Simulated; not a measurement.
Rock-salt YN

Method: HSE06 (PAW).

Numerical settings: plane-wave cutoff 460 eV, 10×10×10 k mesh, Fermi–Dirac smearing 0.01 eV, scalar-relativistic PAW data made under PBE.

Cell: relaxed at this level.

```
Quantity                                                           Value
-------------------------------------------  ---------------------------
volume per atom                                            14.54 Å³/atom
bulk modulus                                                     172 GPa
lattice constant a                                               4.882 Å
band gap                                     1.08 eV (on the SCF k mesh)
smallest direct gap on the k points sampled                      1.54 eV
direct gap at Γ                                                  4.33 eV
pressure derivative B′ of the bulk modulus                           4.2
```

Measured, for comparison: equilibrium volume per atom 14.5 Å³/atom, lattice constant a 4.877 Å (temperature not stated, no zero-point or thermal correction; as tabulated in Soto et al. (2007), arXiv:cond-mat/0703568). Computed (rounded) less measured: equilibrium volume per atom +0.3 %, lattice constant a +0.1 %.

Spin–orbit coupling is not included.

Static lattice: no zero-point or thermal effects.

It cost around 13 core-minutes (rough) of CPU time.

The program is a quantum-chemistry and plane-wave code.
